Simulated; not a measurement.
Input file for the unnamed code:

Unnamed-code input:
```yaml
crystal:
  lattice:
    - [0.0, 3.2780319279, 3.2780319279]
    - [3.2780319279, 0.0, 3.2780319279]
    - [3.2780319279, 3.2780319279, 0.0]
  atoms:
    - { symbol: Sb, position: [0.75, 0.75, 0.75] }
    - { symbol: In, position: [0.0, 0.0, 0.0] }
kpoints:
  mp_grid: { grid: [11, 11, 11] }
  band_path:
    path:
      - [[0.0, 0.0, 0.0], [0.5, 0.0, 0.5], [0.625, 0.25, 0.625]]  # Γ-X-U
      - [[0.375, 0.375, 0.75], [0.0, 0.0, 0.0], [0.5, 0.5, 0.5], [0.5, 0.25, 0.75], [0.5, 0.0, 0.5]]  # K-Γ-L-W-X
    npoints: 18
hamiltonian:
  xc: r2scan
  pseudopotentials: { kind: paw }
scf:
  n_extra_bands: 8
  convergence: { dr2_threshold: 0.0000000001 }
  occupations: { method: gaussian, width: 0.05 }
checkpoint: { write: metal.run }
output:
  forces: true
  stress: true
  eigenvalues: true
  cutoff_correction: 700 eV
  dos:
    e_range: [-15.0, 12.0]
    de: 0.05
    nscf_kmesh: { grid: [16, 16, 16] }
    projected: { site_lists: { cell: [In, Sb] } }
```

Output (shortened):

```
Pseudopotentials: kind: paw
Pseudopotential: Sb, paw, valence charge 15
Pseudopotential: In, paw, valence charge 13
Functional definition: r2SCAN
Crystal: 2 atoms, lattice volume = 70.448 Å³
Basis set: ecut = 500 eV, 1807 PW (Γ), exchange–correlation on 144×144×144 points (64 copies of the dense FFT grid, shifted against one another)
Bands: 22, of which v1, the nominal top of the filled ones, is band 14 counted from 1 (13 counted from 0)
Symmetry: 24 space group operations
Space group: F-43m (ITA 216), of the structure as read, at distance tolerance 4.1e-5 Å
k-points: 56 of 1331 (time reversal used)
PAW frozen core: Sb, regenerated for the run's functional
PAW frozen core: In, regenerated for the run's functional
Initial wavefunctions: pseudopotential atomic-orbital guess
Eigensolver: davidson
Functional: x = r2scan, c = r2scan; τ floored in thin density (d = 2e-4 eV/Å³)
SCF iter   1: F=—  HF=-12111.435739 eV  |F-HF|=—  |Δ(HF+E_count)|=         —  Δρ=5.98e-3  dr2=1.54e-2  dr2_τ=6.16e-3  ethr=1.77e-3  ⟨swp⟩=6.3  Hψ=6946  notcnv=0  defer=28
all-band conjugate gradients solve this SCF's bands
preconditioner: auto → none
SCF iter   2: F=—  HF=-12111.441292 eV  |F-HF|=—  |Δ(HF+E_count)|=   5.55e-3  Δρ=1.83e-3  dr2=1.65e-3  dr2_τ=6.48e-5  ethr=5.49e-5  ⟨swp⟩=2.1  Hψ=2458  notcnv=0  defer=177
SCF iter   3: F=—  HF=-12111.441618 eV  |F-HF|=—  |Δ(HF+E_count)|=   3.26e-4  Δρ=8.73e-4  dr2=2.78e-4  dr2_τ=7.11e-6  ethr=5.88e-6  ⟨swp⟩=2.6  Hψ=1514  notcnv=0  defer=177
SCF iter   4: F=—  HF=-12111.441689 eV  |F-HF|=—  |Δ(HF+E_count)|=   7.14e-5  Δρ=1.18e-4  dr2=6.30e-6  dr2_τ=1.47e-7  ethr=9.94e-7  ⟨swp⟩=2.8  Hψ=1720  notcnv=0  defer=177
SCF iter   5: F=—  HF=-12111.441691 eV  |F-HF|=—  |Δ(HF+E_count)|=   1.80e-6  Δρ=2.04e-5  dr2=2.21e-7  dr2_τ=8.03e-9  ethr=2.25e-8  ⟨swp⟩=2.0  Hψ=1832  notcnv=0  defer=177
SCF iter   6: F=—  HF=-12111.441690 eV  |F-HF|=—  |Δ(HF+E_count)|=   1.21e-6  Δρ=4.47e-6  dr2=8.25e-9  dr2_τ=3.84e-10  ethr=7.90e-10  ⟨swp⟩=2.1  Hψ=1735  notcnv=0  defer=177
SCF iter   7: F=—  HF=-12111.441690 eV  |F-HF|=—  |Δ(HF+E_count)|=   1.05e-8  Δρ=9.19e-7  dr2=3.53e-10  dr2_τ=1.97e-11  ethr=2.95e-11  ⟨swp⟩=2.0  Hψ=1840  notcnv=0  defer=177
SCF iter   8: F=-12111.441690 eV  HF=-12111.441690 eV  |F-HF|=7.28e-12  |Δ(HF+E_count)|=  5.88e-10  Δρ=9.93e-8  dr2=6.00e-12  dr2_τ=1.26e-13  ethr=1.00e-12  ⟨swp⟩=11.0  Hψ=7006  notcnv=0
SCF 1 converged in 8 iterations: F = -12111.441690 eV  dr2 = 6.00e-12
NSCF: frozen V_eff on 110 k-points
NSCF: frozen V_eff on 145 k-points
SCF converged after 8 iterations
Free energy (F): -12111.441690 eV
Harris-Foulkes:  -12111.441690 eV  (|F-HF|=7.28e-12)
Internal energy: -12111.441625 eV  (E = F + TS)
E sigma→0 (E₀):  -12111.441658 eV
Entropy (-TS):   -0.000064 eV (-0.032 meV/atom)
Estimated correction to a cutoff of 700 eV: -0.000709 eV
Fermi energy:    6.775752 eV
--- Per-component energies (eV) ---
  E_band       = -289.674488
  E_kinetic    = 448.898985
  E_local      = -3247.644626  (includes V_loc(G=0)·N_el)
  E_nonlocal   = 731.393258
  E_hartree    = 1397.031193
  E_xc         = -327.595253
  E_vxc        = -208.592540  (∫ρ·V_xc dr)
  E_paw        = -8787.716620  (= ΣΔE_a)
  E_vpaw       = -822.150526  (= ΣTr[D̂ρ^β])
  E_aug_tail   = 0.000007  (compensation charges beyond the density's cutoff)
  E_vtau       = 14.358630  (kinetic-family band-sum trace: ∫τ·v_τ [+ j·A + Jᵃ·Aᵃ] dr)
  E_ewald      = -2327.280152
  E_core_change = 1.471583  (= ΣΔE_core)
  E_smearing   = -0.000064  (= −TS)
  E_closure    = 0.000000  (closes the sum)
  Σ components = -12111.441690   (vs F -12111.441690, Δ=0.00e0)
  [band-id]    e_kinetic+e_local+e_nonlocal+2·e_hartree+e_vxc+e_vpaw+e_augmentation_tail+e_vtau = -289.674428   (vs E_band -289.674488, Δ=6.04e-5)
--- Forces (eV/Å), atoms counted from 1 ---
  atom   1  Sb     0.00000000     0.00000000     0.00000000
  atom   2  In     0.00000000     0.00000000     0.00000000
  max |Σ_I F_I| component: 7.40e-17 eV/Å
--- Stress (GPa, compression-positive) ---
       -0.000167       0.000000       0.000000
        0.000000      -0.000167       0.000000
        0.000000       0.000000      -0.000167
  P = ⅓ Tr σ = -0.0002 GPa (-0.002 kbar)
  The stress holds the Pulay correction. Without it, at fixed plane waves, as pw.x and ABINIT print it: P = -0.0089 GPa
  The stress includes an estimate of the error left by incomplete SCF convergence (largest component  0.0000 GPa …
--- Band table (eV; the first three rows and the last of 56) ---
  k-point 0: bands = ["-22.4711", "-22.4711", "-22.4711", "-22.4523", "-22.4523", "-8.3137", "-8.3137", "-8.3137", "-8.2294", "-8.2294", "-4.1413", "6.7450", "6.7450", "6.7450", "6.7688", "9.9794", "9.9794", "9.9794", "12.9052", "15.4957", "15.4957", "16.1203"]
  k-point 1: bands = ["-22.4711", "-22.4710", "-22.4710", "-22.4522", "-22.4522", "-8.3173", "-8.3120", "-8.3120", "-8.2295", "-8.2295", "-4.0656", "5.4627", "6.6321", "6.6321", "7.6902", "10.1409", "10.1409", "10.1470", "13.3459", "14.9150", "14.9150", "15.7762"]
  k-point 2: bands = ["-22.4711", "-22.4708", "-22.4708", "-22.4521", "-22.4521", "-8.3268", "-8.3075", "-8.3075", "-8.2298", "-8.2298", "-3.8459", "4.1150", "6.3735", "6.3735", "7.9301", "10.4918", "10.4918", "10.9041", "14.0898", "14.4795", "14.4795", "15.6370"]
  k-point 55: bands = ["-22.4710", "-22.4704", "-22.4690", "-22.4522", "-22.4511", "-8.3776", "-8.2834", "-8.2742", "-8.2378", "-8.2281", "-2.1800", "0.9824", "3.8038", "4.2993", "10.0333", "11.0194", "11.6270", "12.2729", "15.6503", "16.7993", "17.8107", "18.4810"]
  band table: 22 of 22 bands, residual norms ≤ 1.0e-3 eV
```

Cost: about 70 core-seconds (a rough figure) on shared cores.

The cell was relaxed with r²SCAN under the symmetry of its start; of distortions, only those at the zone centre were tested. The measured gap is 0.26 eV (E0, Γ; static lattice; as given in arXiv:2302.06325), which this level misses. Spin–orbit coupling is left out wherever it is not named.

Potentials: the later of the program's two PAW sets.

The unnamed code is a plane-wave DFT program.
